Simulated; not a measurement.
**MgNH (triplet): correlated methods under varied settings at scale of all distances = 0.868**

What do other methods and options give for MgNH (triplet) at this geometry, and how long do they take?

Method: the settings change from run to run; program: unnamed code, Gaussian basis.

22 further runs of the same task are left out: 8 for a known fault of the program, 10 that didn't finish, 4 set aside as unsound or not needed. Runs told in other sessions of the task aren't counted.

### 1 The system

The geometry derives from a PBE0/def2-TZVP stationary point (not a proven minimum). All distances are scaled together.

3 atoms, charge 0, spin multiplicity 3.

Atoms are counted from 1 here; the program's logs count them from 0.

Bond lengths: N1–Mg2 1.633 Å, N1–H3 0.878 Å. Angles: Mg2–N1–H3 180.0°.

As a file:

```xyz
3

N     0.0000    0.0000    0.2519
Mg    0.0000    0.0000   -1.3814
H     0.0000    0.0000    1.1295
```

### 2 CISDT/6-31G

File in.yaml:

```yaml
crystal:
  periodic: [false, false, false]
  atoms:
    - {symbol: N, position_ang: [0.000000, 0.000000, 0.251923]}
    - {symbol: Mg, position_ang: [0.000000, 0.000000, -1.381393]}
    - {symbol: H, position_ang: [0.000000, 0.000000, 1.129471]}
basis:
  gaussian: {orbitals: 6-31G}
magnetization: {spin_polarized: false, initial_magnetization: 2}
correlation: {active_space: {ras: {orbitals: [3, 2, 13], electrons: 8, max_holes: 3, max_particles: 3}, fixed_orbitals: true}}
```

The run is started by

```console
dft run in.yaml --threads 1 --pin off --events-out ev --progress --plain --max-ram 2393MiB
```

What it wrote:

```text
Functional definition: HF
  name "HF"
  cite "Fock, Z. Phys. 61, 126 (1930) doi:10.1007/BF01340294"
  parent pbe
  exchange = exact_x
  correlation = 0
301 factors; integrals over basis functions are off by at most 2.2e-4 eV
mean field evaluation 1: about -6923.6945 eV, gradient 2.2e1 eV
mean field evaluation 2: about -6923.7233 eV, gradient 2.2e1 eV
mean field evaluation 4: about -6925.3866 eV, gradient 2.4e0 eV
mean field evaluation 8: about -6925.4283 eV, gradient 8.3e-4 eV
mean field evaluation 16: about -6925.4283 eV, gradient 1.8e-4 eV
mean field -6925.42827448 eV, -254.5047948633 hartree, gradient 2.5e-6 eV, S^2 2.000000; 2 other end points of the search recorded, 0 dependent functions left out
reference -6925.42827448 eV, -254.5047948633 hartree; 11, 9 occupied and 13, 15 virtual orbitals, 301 factors
state -6928.03581274 eV, -254.6006201270 hartree
Total energy: -6928.03581274 eV, -254.6006201270 hartree
```

Run time: 1.3 s. Hardware: 1 thread of INTEL XEON PLATINUM 8581C at 2.10GHz, shared host.

From the report: 46,020 determinants.

### 3 BCCD on ROHF/STO-3G

File in.yaml:

```yaml
crystal:
  periodic: [false, false, false]
  atoms:
    - {symbol: N, position_ang: [0.000000, 0.000000, 0.251923]}
    - {symbol: Mg, position_ang: [0.000000, 0.000000, -1.381393]}
    - {symbol: H, position_ang: [0.000000, 0.000000, 1.129471]}
basis:
  gaussian: {orbitals: STO-3G}
magnetization: {spin_polarized: false, initial_magnetization: 2}
correlation: {method: bccd, electrons: outside_noble_gas}
```

Same command.

What it wrote:

```text
Functional definition: HF
  name "HF"
  cite "Fock, Z. Phys. 61, 126 (1930) doi:10.1007/BF01340294"
  parent pbe
  exchange = exact_x
  correlation = 0
163 factors; integrals over basis functions are off by at most 2.1e-4 eV
mean field evaluation 1: about -6835.4683 eV, gradient 1.4e1 eV
mean field evaluation 2: about -6835.6798 eV, gradient 1.4e1 eV
mean field evaluation 4: about -6836.8807 eV, gradient 9.8e-1 eV
mean field evaluation 8: about -6836.8867 eV, gradient 1.4e-1 eV
mean field evaluation 16: about -6836.4920 eV, gradient 2.7e0 eV
mean field evaluation 32: about -6836.8800 eV, gradient 1.0e0 eV
mean field -6836.88674602 eV, -251.2509537080 hartree, gradient 6.6e-7 eV, S^2 2.000000; 2 other end points of the search recorded, 0 dependent functions left out
mean field evaluation 64: about -6836.9288 eV, gradient 1.8e0 eV
6 core orbitals not correlated: weight in the atoms' cores, before any rotation towards them, 1.000 or more for the frozen orbitals, at most 0.000 for the correlated occupied ones
reference -6836.88674602 eV, -251.2509537080 hartree; 5, 3 occupied and 4, 6 virtual orbitals, 163 factors
second order -0.68035701 eV of doubles, -0.03746753 eV of singles
cycle   1  -0.87580076 eV  change   -1.6e-1 eV  update   4.0e-2
cycle   2  -0.95472010 eV  change   -7.9e-2 eV  update   1.6e-2
cycle   3  -0.96965563 eV  change   -1.5e-2 eV  update   6.4e-3
cycle   4  -0.96945295 eV  change    2.0e-4 eV  update   2.3e-3
cycle   5  -0.97039162 eV  change   -9.4e-4 eV  update   6.9e-4
cycle   6  -0.97032114 eV  change    7.0e-5 eV  update   2.2e-4
cycle   7  -0.97039074 eV  change   -7.0e-5 eV  update   7.6e-5
cycle   8  -0.97040313 eV  change   -1.2e-5 eV  update   2.9e-5
cycle   9  -0.97038921 eV  change    1.4e-5 eV  update   6.7e-6
cycle  10  -0.97039341 eV  change   -4.2e-6 eV  update   2.1e-6
Total energy: -6837.85713943 eV, -251.2866150081 hartree
```

It took 0.27 s on 1 thread of INTEL XEON PLATINUM 8581C at 2.10GHz, shared host.

From the report: correlation -0.9704 eV; largest double amplitude 0.04.

### 4 CCSDT(Q)/B on ROHF/6-31G

in.yaml, as its differences from that of step 3:

```diff
@@ -7,4 +7,5 @@
 basis:
-  gaussian: {orbitals: STO-3G}
+  gaussian: {orbitals: 6-31G}
 magnetization: {spin_polarized: false, initial_magnetization: 2}
-correlation: {method: bccd, electrons: outside_noble_gas}
+correlation: {method: ccsdt_q_b, electrons: outside_noble_gas}
+output: {forces: true}
```

The command is unchanged.

What it wrote:

```text
Functional definition: HF
  name "HF"
  cite "Fock, Z. Phys. 61, 126 (1930) doi:10.1007/BF01340294"
  parent pbe
  exchange = exact_x
  correlation = 0
505 factors; integrals over basis functions are off by at most 1.0e-7 eV
mean field evaluation 1: about -6923.6945 eV, gradient 2.2e1 eV
mean field evaluation 2: about -6923.7233 eV, gradient 2.2e1 eV
mean field evaluation 4: about -6925.3867 eV, gradient 2.4e0 eV
mean field evaluation 8: about -6925.4283 eV, gradient 8.3e-4 eV
mean field evaluation 16: about -6925.3892 eV, gradient 2.1e-1 eV
mean field evaluation 32: about -6925.4283 eV, gradient 3.2e-2 eV
mean field evaluation 64: about -6922.4527 eV, gradient 3.4e-4 eV
mean field evaluation 96: about -6921.5773 eV, gradient 1.9e-1 eV
mean field -6925.42834855 eV, -254.5047975854 hartree, gradient 2.6e-6 eV, S^2 2.000000; 3 other end points of the search recorded, 0 dependent functions left out
determinant -6925.42834855 eV, -254.5047975854 hartree, with singles and doubles -6928.07029944 eV, -254.6018874898 hartree
determinant -6922.45270631 eV, -254.3954447499 hartree, with singles and doubles -6925.17697743 eV, -254.4955598670 hartree
6 core orbitals not correlated: weight in the atoms' cores, before any rotation towards them, 0.999 or more for the frozen orbitals, at most 0.000 for the correlated occupied ones
reference -6925.42834855 eV, -254.5047975854 hartree; 5, 3 occupied and 13, 15 virtual orbitals, 505 factors
second order -2.29341924 eV of doubles, -0.01853977 eV of singles
cycle   1  -2.49903932 eV  change   -1.9e-1 eV  update   5.7e-2
cycle   2  -2.60810188 eV  change   -1.1e-1 eV  update   2.6e-2
cycle   3  -2.68612131 eV  change   -7.8e-2 eV  update   1.8e-2
cycle   4  -2.69129246 eV  change   -5.2e-3 eV  update   7.0e-3
cycle   5  -2.68893558 eV  change    2.4e-3 eV  update   4.2e-3
cycle   6  -2.69076830 eV  change   -1.8e-3 eV  update   2.2e-3
cycle   7  -2.69250486 eV  change   -1.7e-3 eV  update   1.3e-3
cycle   8  -2.69273625 eV  change   -2.3e-4 eV  update   6.5e-4
cycle   9  -2.69286224 eV  change   -1.3e-4 eV  update   3.3e-4
cycle  10  -2.69287722 eV  change   -1.5e-5 eV  update   1.9e-4
cycle  11  -2.69286837 eV  change    8.8e-6 eV  update   1.1e-4
cycle  12  -2.69288637 eV  change   -1.8e-5 eV  update   4.7e-5
cycle  13  -2.69290032 eV  change   -1.4e-5 eV  update   2.4e-5
cycle  14  -2.69290841 eV  change   -8.1e-6 eV  update   1.2e-5
cycle  15  -2.69291306 eV  change   -4.6e-6 eV  update   5.2e-6
cycle  16  -2.69291421 eV  change   -1.2e-6 eV  update   2.6e-6
cycle  17  -2.69291454 eV  change   -3.3e-7 eV  update   1.3e-6
cycle  18  -2.69291465 eV  change   -1.1e-7 eV  update   7.9e-7
perturbative correction -0.00544113 eV, -0.0001999579 hartree
the calculation of the forces begins
Total energy: -6928.12670433 eV, -254.6039603312 hartree
Atom 0 at     0.000000     0.000000     0.251923 Å, force     0.000000     0.000000    -1.738419 eV/Å
Atom 1 at     0.000000     0.000000    -1.381393 Å, force    -0.000000    -0.000000    -8.436863 eV/Å
Atom 2 at     0.000000     0.000000     1.129471 Å, force     0.000000     0.000000    10.175282 eV/Å
Dipole moment:     0.000000     0.000000     0.059093 e Å
```

Run time: 9 s. Hardware: 1 thread of INTEL XEON PLATINUM 8581C at 2.10GHz, shared host.

From the report: correlation -2.6984 eV; T1 0.021; largest double amplitude 0.05.

### 5 BCCD(T) on UHF/6-31G

in.yaml, as its differences from that of step 4:

```diff
@@ -8,4 +8,4 @@
   gaussian: {orbitals: 6-31G}
-magnetization: {spin_polarized: false, initial_magnetization: 2}
-correlation: {method: ccsdt_q_b, electrons: outside_noble_gas}
+magnetization: {spin_polarized: true, initial_magnetization: 2}
+correlation: {method: bccd_t, electrons: outside_noble_gas}
 output: {forces: true}
```

The command is unchanged.

What it wrote:

```text
Functional definition: HF
  name "HF"
  cite "Fock, Z. Phys. 61, 126 (1930) doi:10.1007/BF01340294"
  parent pbe
  exchange = exact_x
  correlation = 0
301 factors; integrals over basis functions are off by at most 2.2e-4 eV
mean field evaluation 1: about -6923.5190 eV, gradient 1.7e1 eV
mean field evaluation 2: about -6923.5480 eV, gradient 1.7e1 eV
mean field evaluation 4: about -6925.3942 eV, gradient 1.6e0 eV
mean field evaluation 8: about -6925.4623 eV, gradient 7.0e-2 eV
mean field evaluation 16: about -6925.4169 eV, gradient 5.0e-1 eV
mean field evaluation 32: about -6925.4624 eV, gradient 2.3e-2 eV
mean field evaluation 64: about -6922.5740 eV, gradient 1.7e-1 eV
mean field evaluation 96: about -6921.6266 eV, gradient 1.5e-2 eV
mean field evaluation 128: about -6919.9114 eV, gradient 9.9e-4 eV
mean field evaluation 160: about -6921.8900 eV, gradient 6.0e-4 eV
mean field evaluation 192: about -6921.6267 eV, gradient 1.0e-3 eV
mean field -6925.46244261 eV, -254.5060505190 hartree, gradient 2.1e-6 eV, S^2 2.003637; 4 other end points of the search recorded, 0 dependent functions left out
determinant -6925.46244261 eV, -254.5060505190 hartree, with singles and doubles -6928.07094617 eV, -254.6019112565 hartree
determinant -6922.57855873 eV, -254.4000697412 hartree, with singles and doubles -6925.17899257 eV, -254.4956339221 hartree
6 core orbitals not correlated: weight in the atoms' cores, before any rotation towards them, 0.999 or more for the frozen orbitals, at most 0.000 for the correlated occupied ones
reference -6925.46244261 eV, -254.5060505190 hartree; 5, 3 occupied and 13, 15 virtual orbitals, 301 factors
second order -2.28723399 eV of doubles, -0.00000000 eV of singles
cycle   1  -2.59932606 eV  change    9.2e-3 eV  update   8.2e-3
cycle   2  -2.59849233 eV  change    8.3e-4 eV  update   1.9e-3
cycle   3  -2.59897403 eV  change   -4.8e-4 eV  update   1.0e-3
cycle   4  -2.59882747 eV  change    1.5e-4 eV  update   4.3e-4
cycle   5  -2.59911137 eV  change   -2.8e-4 eV  update   2.9e-4
cycle   6  -2.59918702 eV  change   -7.6e-5 eV  update   1.2e-4
cycle   7  -2.59921308 eV  change   -2.6e-5 eV  update   3.8e-5
cycle   8  -2.59922430 eV  change   -1.1e-5 eV  update   1.1e-5
cycle   9  -2.59922480 eV  change   -5.1e-7 eV  update   3.2e-6
cycle  10  -2.59922482 eV  change   -1.7e-8 eV  update   1.2e-6
perturbative correction -0.05039897 eV, -0.0018521278 hartree
the calculation of the forces begins
Total energy: -6928.11206640 eV, -254.6034223972 hartree
Atom 0 at     0.000000     0.000000     0.251923 Å, force     0.000000    -0.000000    -1.735286 eV/Å
Atom 1 at     0.000000     0.000000    -1.381393 Å, force     0.000000    -0.000000    -8.426264 eV/Å
Atom 2 at     0.000000     0.000000     1.129471 Å, force     0.000000     0.000000    10.161551 eV/Å
Dipole moment:    -0.000000     0.000000     0.055587 e Å
```

It took 0.84 s on 1 thread of INTEL XEON PLATINUM 8581C at 2.10GHz, shared host.

From the report: ⟨S²⟩ of the determinant 2.004 (pure triplet: 2.00); correlation -2.6496 eV; largest double amplitude 0.05.

### 6 CCSDT(Q)/B on UHF/6-31G

in.yaml, as its differences from that of step 5:

```diff
@@ -9,3 +9,3 @@
 magnetization: {spin_polarized: true, initial_magnetization: 2}
-correlation: {method: bccd_t, electrons: outside_noble_gas}
-output: {forces: true}
+correlation: {method: ccsdt_q_b, electrons: valence, diis_vectors: 1}
+scf: {lower_state_search: off}
```

Same command.

What it wrote:

```text
Functional definition: HF
  name "HF"
  cite "Fock, Z. Phys. 61, 126 (1930) doi:10.1007/BF01340294"
  parent pbe
  exchange = exact_x
  correlation = 0
these checks for a lower state are left out or cut short: stability, starts, cluster_reference, orbital_swaps, neighbouring_geometries, increment
505 factors; integrals over basis functions are off by at most 1.0e-7 eV
mean field evaluation 1: about -6923.5190 eV, gradient 1.7e1 eV
mean field evaluation 2: about -6923.5481 eV, gradient 1.7e1 eV
mean field evaluation 4: about -6925.3943 eV, gradient 1.6e0 eV
mean field evaluation 8: about -6925.4624 eV, gradient 7.0e-2 eV
mean field -6925.46251620 eV, -254.5060532232 hartree, gradient 2.1e-6 eV, S^2 2.003637; 0 other end points of the search recorded, 0 dependent functions left out
2 core orbitals not correlated: weight in the atoms' cores, before any rotation towards them, 1.000 or more for the frozen orbitals, at most 0.000 for the correlated occupied ones
reference -6925.46251620 eV, -254.5060532232 hartree; 9, 7 occupied and 13, 15 virtual orbitals, 505 factors
second order -2.36914486 eV of doubles, -0.00000000 eV of singles
cycle   1  -2.54776947 eV  change   -1.8e-1 eV  update   5.7e-2
cycle   2  -2.65799711 eV  change   -1.1e-1 eV  update   2.6e-2
cycle   3  -2.68258434 eV  change   -2.5e-2 eV  update   1.8e-2
cycle   4  -2.71398683 eV  change   -3.1e-2 eV  update   1.1e-2
cycle   5  -2.72182549 eV  change   -7.8e-3 eV  update   8.2e-3
cycle   6  -2.72999733 eV  change   -8.2e-3 eV  update   5.3e-3
cycle   7  -2.73175646 eV  change   -1.8e-3 eV  update   4.2e-3
cycle   8  -2.73599846 eV  change   -4.2e-3 eV  update   3.0e-3
cycle   9  -2.73729599 eV  change   -1.3e-3 eV  update   2.4e-3
cycle  10  -2.73911626 eV  change   -1.8e-3 eV  update   1.8e-3
cycle  11  -2.73930807 eV  change   -1.9e-4 eV  update   1.4e-3
cycle  12  -2.74031061 eV  change   -1.0e-3 eV  update   1.1e-3
cycle  13  -2.74063363 eV  change   -3.2e-4 eV  update   9.0e-4
cycle  14  -2.74124736 eV  change   -6.1e-4 eV  update   6.8e-4
cycle  15  -2.74124833 eV  change   -9.7e-7 eV  update   5.5e-4
cycle  16  -2.74155320 eV  change   -3.0e-4 eV  update   4.3e-4
cycle  17  -2.74165465 eV  change   -1.0e-4 eV  update   3.5e-4
cycle  18  -2.74189557 eV  change   -2.4e-4 eV  update   2.7e-4
cycle  19  -2.74187984 eV  change    1.6e-5 eV  update   2.2e-4
cycle  20  -2.74198684 eV  change   -1.1e-4 eV  update   1.7e-4
cycle  21  -2.74202108 eV  change   -3.4e-5 eV  update   1.4e-4
cycle  22  -2.74211960 eV  change   -9.9e-5 eV  update   1.1e-4
cycle  23  -2.74210985 eV  change    9.8e-6 eV  update   8.9e-5
cycle  24  -2.74215089 eV  change   -4.1e-5 eV  update   7.0e-5
cycle  25  -2.74216219 eV  change   -1.1e-5 eV  update   5.8e-5
cycle  26  -2.74220226 eV  change   -4.0e-5 eV  update   4.6e-5
cycle  27  -2.74219822 eV  change    4.0e-6 eV  update   3.7e-5
cycle  28  -2.74221490 eV  change   -1.7e-5 eV  update   2.9e-5
cycle  29  -2.74221841 eV  change   -3.5e-6 eV  update   2.4e-5
cycle  30  -2.74223430 eV  change   -1.6e-5 eV  update   1.9e-5
cycle  31  -2.74223315 eV  change    1.1e-6 eV  update   1.5e-5
cycle  32  -2.74224016 eV  change   -7.0e-6 eV  update   1.2e-5
cycle  33  -2.74224116 eV  change   -1.0e-6 eV  update   9.7e-6
cycle  34  -2.74224727 eV  change   -6.1e-6 eV  update   7.8e-6
cycle  35  -2.74224720 eV  change    6.8e-8 eV  update   6.3e-6
cycle  36  -2.74225021 eV  change   -3.0e-6 eV  update   4.9e-6
cycle  37  -2.74225045 eV  change   -2.4e-7 eV  update   4.0e-6
cycle  38  -2.74225272 eV  change   -2.3e-6 eV  update   3.2e-6
cycle  39  -2.74225287 eV  change   -1.5e-7 eV  update   2.6e-6
cycle  40  -2.74225422 eV  change   -1.3e-6 eV  update   2.0e-6
cycle  41  -2.74225424 eV  change   -2.6e-8 eV  update   1.6e-6
cycle  42  -2.74225506 eV  change   -8.2e-7 eV  update   1.3e-6
cycle  43  -2.74225522 eV  change   -1.6e-7 eV  update   1.1e-6
perturbative correction -0.00548462 eV, -0.0002015562 hartree
Total energy: -6928.21025605 eV, -254.6070308001 hartree
Checks for a lower state left out: stability, starts, cluster_reference, orbital_swaps, neighbouring_geometries, increment
```

Run time: 9 s. Hardware: 1 thread of INTEL XEON PLATINUM 8581C at 2.10GHz, shared host; peak memory 0.29 GiB.

From the report: ⟨S²⟩ of the determinant 2.004 (pure triplet: 2.00); correlation -2.7477 eV; T1 0.014; largest double amplitude 0.05.

### 7 MP2 on UHF/STO-3G

File in.yaml:

```yaml
crystal:
  periodic: [false, false, false]
  atoms:
    - {symbol: N, position_ang: [0.000000, 0.000000, 0.251923]}
    - {symbol: Mg, position_ang: [0.000000, 0.000000, -1.381393]}
    - {symbol: H, position_ang: [0.000000, 0.000000, 1.129471]}
basis:
  gaussian: {orbitals: STO-3G, point_charges: [{charge: 0.50, position_ang: [3.651, -0.266, 0.154]}]}
magnetization: {spin_polarized: true, initial_magnetization: 2}
correlation: {method: mp2, electrons: outside_noble_gas}
output: {forces: true}
```

Launched as before.

What it wrote:

```text
Functional definition: HF
  name "HF"
  cite "Fock, Z. Phys. 61, 126 (1930) doi:10.1007/BF01340294"
  parent pbe
  exchange = exact_x
  correlation = 0
163 factors; integrals over basis functions are off by at most 2.1e-4 eV
mean field evaluation 1: about -6835.4442 eV, gradient 1.1e1 eV
mean field evaluation 2: about -6835.6452 eV, gradient 1.2e1 eV
mean field evaluation 4: about -6837.0147 eV, gradient 1.2e0 eV
mean field evaluation 8: about -6837.0363 eV, gradient 3.7e-3 eV
mean field evaluation 16: about -6837.0205 eV, gradient 3.2e-1 eV
mean field evaluation 32: about -6836.9864 eV, gradient 2.6e-4 eV
mean field -6837.03628199 eV, -251.2564490537 hartree, gradient 4.6e-6 eV, S^2 2.004725; 5 other end points of the search recorded, 0 dependent functions left out
6 core orbitals not correlated: weight in the atoms' cores, before any rotation towards them, 1.000 or more for the frozen orbitals, at most 0.000 for the correlated occupied ones
reference -6837.03628199 eV, -251.2564490537 hartree; 5, 3 occupied and 4, 6 virtual orbitals, 163 factors
second order -0.66720239 eV of doubles, -0.00000000 eV of singles
the calculation of the forces begins
Total energy: -6837.70348439 eV, -251.2809682893 hartree
Atom 0 at     0.000000     0.000000     0.251923 Å, force     0.457138    -0.033305    -6.785693 eV/Å
Atom 1 at     0.000000     0.000000    -1.381393 Å, force    -0.225140     0.016403    -6.903444 eV/Å
Atom 2 at     0.000000     0.000000     1.129471 Å, force    -0.161276     0.011749    13.625286 eV/Å
Dipole moment:    -0.032722     0.002384    -0.458847 e Å
```

It took 0.15 s on 1 thread of INTEL XEON PLATINUM 8581C at 2.10GHz, shared host.

From the report: ⟨S²⟩ of the determinant 2.005 (pure triplet: 2.00).

### 8 BCCD(T)/cc-pVDZ

File in.yaml:

```yaml
crystal:
  periodic: [false, false, false]
  atoms:
    - {symbol: N, position_ang: [0.000000, 0.000000, 0.251923]}
    - {symbol: Mg, position_ang: [0.000000, 0.000000, -1.381393]}
    - {symbol: H, position_ang: [0.000000, 0.000000, 1.129471]}
basis:
  gaussian: {orbitals: cc-pVDZ}
magnetization: {spin_polarized: false, initial_magnetization: 2}
hamiltonian: {xc: {name: PBE0}}
correlation: {method: bccd_t, electrons: valence}
output: {forces: true}
```

Same command.

What it wrote:

```text
Functional definition: PBE0
  name "PBE0"
  cite "Adamo & Barone, J. Chem. Phys. 110, 6158 (1999) doi:10.1063/1.478522"
  cite "Perdew, Burke & Ernzerhof, Phys. Rev. Lett. 77, 3865 (1996) doi:10.1103/PhysRevLett.77.3865"
  parent pbe
  parameter a = 0.25
  parameter kappa = 0.804
  parameter beta = 0.06672455060314922
  exchange = (1 - a)*pbe_x(kappa = kappa, mu = beta*pi^2/3) + a*exact_x
  correlation = pbe_c(beta = beta)
342 factors; integrals over basis functions are off by at most 1.3e-3 eV
mean field evaluation 1: about -6937.3468 eV, gradient 4.1e1 eV
mean field evaluation 2: about -6937.4603 eV, gradient 4.1e1 eV
mean field evaluation 4: about -6941.0868 eV, gradient 1.4e1 eV
mean field evaluation 8: about -6941.9124 eV, gradient 6.1e-1 eV
mean field evaluation 16: about -6941.9139 eV, gradient 5.1e-5 eV
mean field evaluation 32: about -6893.3384 eV, gradient 3.8e1 eV
mean field -6941.91388626 eV, -255.1106299219 hartree, gradient 7.6e-6 eV, S^2 2.000000; 1 other end points of the search recorded, 0 dependent functions left out
mean field evaluation 64: about -6926.3303 eV, gradient 2.6e-4 eV
2 core orbitals not correlated: weight in the atoms' cores, before any rotation towards them, 1.000 or more for the frozen orbitals, at most 0.000 for the correlated occupied ones
reference -6926.08614087 eV, -254.5289710073 hartree; 9, 7 occupied and 26, 28 virtual orbitals, 342 factors
second order -4.22592730 eV of doubles, -0.16923972 eV of singles
cycle   1  -4.60467142 eV  change   -2.1e-1 eV  update   4.9e-2
cycle   2  -4.68498648 eV  change   -8.0e-2 eV  update   1.7e-2
cycle   3  -4.72352241 eV  change   -3.9e-2 eV  update   8.7e-3
cycle   4  -4.72457938 eV  change   -1.1e-3 eV  update   3.4e-3
cycle   5  -4.72412154 eV  change    4.6e-4 eV  update   1.7e-3
cycle   6  -4.72452629 eV  change   -4.0e-4 eV  update   6.5e-4
cycle   7  -4.72472165 eV  change   -2.0e-4 eV  update   2.6e-4
cycle   8  -4.72475927 eV  change   -3.8e-5 eV  update   1.2e-4
cycle   9  -4.72475070 eV  change    8.6e-6 eV  update   5.1e-5
cycle  10  -4.72475275 eV  change   -2.0e-6 eV  update   1.9e-5
cycle  11  -4.72475805 eV  change   -5.3e-6 eV  update   7.4e-6
cycle  12  -4.72475817 eV  change   -1.2e-7 eV  update   2.8e-6
cycle  13  -4.72475853 eV  change   -3.6e-7 eV  update   1.1e-6
perturbative correction -0.09712381 eV, -0.0035692341 hartree
the calculation of the forces begins
Total energy: -6930.90802321 eV, -254.7061719148 hartree
Atom 0 at     0.000000     0.000000     0.251923 Å, force    -0.000000    -0.000000    -2.480286 eV/Å
Atom 1 at     0.000000     0.000000    -1.381393 Å, force     0.000000     0.000000    -8.045447 eV/Å
Atom 2 at     0.000000     0.000000     1.129471 Å, force     0.000000    -0.000000    10.525732 eV/Å
Dipole moment:    -0.000000    -0.000000     0.046427 e Å
```

Run time: 4.6 s. Hardware: 1 thread of INTEL XEON PLATINUM 8581C at 2.10GHz, shared host.

From the report: correlation -4.8219 eV; largest double amplitude 0.04.

[end of part 1 of 2]

Hardware used for the timed runs behind this: one thread of Intel Xeon Platinum 8581C. The machines were shared with other jobs. The program was a development build.
